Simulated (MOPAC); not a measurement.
Input for MOPAC: PM7 on C2H8O2 (a complex), monomers drawn apart or pushed together.

```
PM7 1SCF PRECISE CHARGE=0 THREADS=1
C2H8O2

C      0.67965386 1     0.15442824 1    -0.06062472 1
O     -0.51370295 1     0.21170296 1     0.72398516 1
H      1.01781459 1    -0.87471143 1    -0.20691514 1
H      1.44326810 1     0.69474244 1     0.49463225 1
H      0.53995054 1     0.63631019 1    -1.03192095 1
H     -1.21288817 1    -0.27053569 1     0.27076375 1
C      0.65451960 1    -0.04703555 1     5.64271801 1
O      0.55332479 1    -1.08296420 1     4.68486986 1
H      1.25309911 1     0.79845908 1     5.28106049 1
H      1.14841713 1    -0.46010558 1     6.52266383 1
H     -0.32745501 1     0.33366122 1     5.94893577 1
H      0.12808881 1    -0.72489356 1     3.88910896 1
```

The log:

```
*******************************************************************************
 **                                                                           **
 **                              MOPAC v23.2.5                                **
 **                                                                           **
 *******************************************************************************
 ** MOPAC's Digital Object Identifier: https://doi.org/10.5281/zenodo.6511958 **
 **                                                                           **
 ** Please cite the open-source release paper for use of this MOPAC version:  **
 ** J. E. Moussa and J. J. P. Stewart (2026)                                  **
 ** MOPAC: An open-source semiempirical molecular orbital program             **
 ** J. Open Source Softw., 11(119), 8025, https://doi.org/10.21105/joss.08025 **
 *******************************************************************************

                              PM7 CALCULATION RESULTS

 *******************************************************************************
 *  PM7        - The PM7 Hamiltonian to be used
 *
 *
 *
 *                 CHARGE ON SYSTEM = 0
 *
 *
 *
 *  PRECISE    - TIGHTER CRITERIA TO BE USED
 *  1SCF       - DO 1 SCF AND THEN STOP
 *  THREADS=1  - MULTI-THREADING NOT USED
 *  T=         - A TIME OF 172800.0 SECONDS REQUESTED
 *  DUMP=N     - RESTART FILE WRITTEN EVERY 7200.0 SECONDS REQUESTED
 *******************************************************************************
PM7 1SCF PRECISE CHARGE=0 THREADS=1
 C2H8O2

   ATOM   CHEMICAL          X               Y               Z
  NUMBER   SYMBOL      (ANGSTROMS)     (ANGSTROMS)     (ANGSTROMS)

     1       C          0.67965386  *   0.15442824  *  -0.06062472  *
     2       O         -0.51370295  *   0.21170296  *   0.72398516  *
     3       H          1.01781459  *  -0.87471143  *  -0.20691514  *
     4       H          1.44326810  *   0.69474244  *   0.49463225  *
     5       H          0.53995054  *   0.63631019  *  -1.03192095  *
     6       H         -1.21288817  *  -0.27053569  *   0.27076375  *
     7       C          0.65451960  *  -0.04703555  *   5.64271801  *
     8       O          0.55332479  *  -1.08296420  *   4.68486986  *
     9       H          1.25309911  *   0.79845908  *   5.28106049  *
    10       H          1.14841713  *  -0.46010558  *   6.52266383  *
    11       H         -0.32745501  *   0.33366122  *   5.94893577  *
    12       H          0.12808881  *  -0.72489356  *   3.88910896  *



          CARTESIAN COORDINATES

    NO.       ATOM           X           Y           Z

     1         C          0.6797      0.1544     -0.0606
     2         O         -0.5137      0.2117      0.7240
     3         H          1.0178     -0.8747     -0.2069
     4         H          1.4433      0.6947      0.4946
     5         H          0.5400      0.6363     -1.0319
     6         H         -1.2129     -0.2705      0.2708
     7         C          0.6545     -0.0470      5.6427
     8         O          0.5533     -1.0830      4.6849
     9         H          1.2531      0.7985      5.2811
    10         H          1.1484     -0.4601      6.5227
    11         H         -0.3275      0.3337      5.9489
    12         H          0.1281     -0.7249      3.8891

 General Reference for PM7:
 "Optimization of Parameters for Semiempirical Methods VI: More Modifications to the
 NDDO Approximations and Re-optimization of Parameters", J. J. P. Stewart, J. Mol. Mod., 1:32, 19 (2013)
 https://link.springer.com/article/10.1007/s00894-012-1667-x

           Empirical Formula: C2 H8 O2  =    12 atoms



      MOLECULAR POINT GROUP   :   C1


      RHF CALCULATION, NO. OF DOUBLY OCCUPIED LEVELS = 14


 -------------------------------------------------------------------------------
 PM7 1SCF PRECISE CHARGE=0 THREADS=1
 C2H8O2



     1SCF WAS SPECIFIED, SO BFGS WAS NOT USED
     SCF FIELD WAS ACHIEVED


                              PM7 CALCULATION
                                                       MOPAC v23.2.5 Linux




          FINAL HEAT OF FORMATION =        -98.88704 KCAL/MOL =    -413.74338 KJ/MOL


          COSMO AREA              =        129.68 SQUARE ANGSTROMS
          COSMO VOLUME            =        100.53 CUBIC ANGSTROMS

          IONIZATION POTENTIAL    =         10.499621 EV
          HOMO LUMO ENERGIES (EV) =        -10.500  2.741
          NO. OF FILLED LEVELS    =         14
          MOLECULAR WEIGHT        =         64.0840         POINT GROUP:  C1

          MOLECULAR DIMENSIONS (Angstroms)

            Atom       Atom       Distance
            H    10    H     5     7.65794
            H    11    H     3     2.75809
            H     9    H     6     2.73324


          SCF CALCULATIONS        =          1





   ATOM   CHEMICAL          X               Y               Z
  NUMBER   SYMBOL      (ANGSTROMS)     (ANGSTROMS)     (ANGSTROMS)

     1       C          0.67965386  *   0.15442824  *  -0.06062472  *
     2       O         -0.51370295  *   0.21170296  *   0.72398516  *
     3       H          1.01781459  *  -0.87471143  *  -0.20691514  *
     4       H          1.44326810  *   0.69474244  *   0.49463225  *
     5       H          0.53995054  *   0.63631019  *  -1.03192095  *
     6       H         -1.21288817  *  -0.27053569  *   0.27076375  *
     7       C          0.65451960  *  -0.04703555  *   5.64271801  *
     8       O          0.55332479  *  -1.08296420  *   4.68486986  *
     9       H          1.25309911  *   0.79845908  *   5.28106049  *
    10       H          1.14841713  *  -0.46010558  *   6.52266383  *
    11       H         -0.32745501  *   0.33366122  *   5.94893577  *
    12       H          0.12808881  *  -0.72489356  *   3.88910896  *

                             CARTESIAN COORDINATES

   1    C        0.679653860     0.154428240    -0.060624720
   2    O       -0.513702950     0.211702960     0.723985160
   3    H        1.017814590    -0.874711430    -0.206915140
   4    H        1.443268100     0.694742440     0.494632250
   5    H        0.539950540     0.636310190    -1.031920950
   6    H       -1.212888170    -0.270535690     0.270763750
   7    C        0.654519600    -0.047035550     5.642718010
   8    O        0.553324790    -1.082964200     4.684869860
   9    H        1.253099110     0.798459080     5.281060490
  10    H        1.148417130    -0.460105580     6.522663830
  11    H       -0.327455010     0.333661220     5.948935770
  12    H        0.128088810    -0.724893560     3.889108960


           Empirical Formula: C2 H8 O2  =    12 atoms



      MOLECULAR POINT GROUP   :   C1


                  EIGENVALUES
 -29.44300 -29.19083 -24.29438 -23.97387 -17.43943 -17.17303 -15.16849 -14.88068
 -14.85344 -14.59991 -12.53760 -12.19427 -10.87705 -10.49962   2.74133   3.16183
   5.23660   5.34969   5.46873   5.55071   5.83376   6.11207   6.23062   6.50856


              NET ATOMIC CHARGES AND DIPOLE CONTRIBUTIONS

  ATOM NO.   TYPE          CHARGE      No. of ELECS.   s-Pop       p-Pop
    1          C          -0.160264        4.1603     1.07349     3.08678
    2          O          -0.526635        6.5266     1.85128     4.67536
    3          H           0.119950        0.8800     0.88005
    4          H           0.142639        0.8574     0.85736
    5          H           0.118303        0.8817     0.88170
    6          H           0.306022        0.6940     0.69398
    7          C          -0.165356        4.1654     1.06979     3.09556
    8          O          -0.517166        6.5172     1.85131     4.66586
    9          H           0.114645        0.8854     0.88536
   10          H           0.140631        0.8594     0.85937
   11          H           0.115866        0.8841     0.88413
   12          H           0.311366        0.6886     0.68863
 DIPOLE           X         Y         Z       TOTAL
 POINT-CHG.     0.456     1.240    -1.431     1.948
 HYBRID        -0.466    -0.137    -0.364     0.607
 SUM           -0.010     1.102    -1.796     2.107


          ATOMIC ORBITAL ELECTRON POPULATIONS

     Atom    s        px        py        pz
    1  C   1.07349   0.89873   1.13892   1.04913
    2  O   1.85128   1.32232   1.81802   1.53502
    3  H   0.88005
    4  H   0.85736
    5  H   0.88170
    6  H   0.69398
    7  C   1.06979   1.13356   0.97402   0.98799
    8  O   1.85131   1.86978   1.40937   1.38671
    9  H   0.88536
   10  H   0.85937
   11  H   0.88413
   12  H   0.68863

 **********************
 *                    *
 * JOB ENDED NORMALLY *
 *                    *
 **********************




 == MOPAC DONE ==
```

The run finished.

Cost: very roughly 0.03 core-seconds.
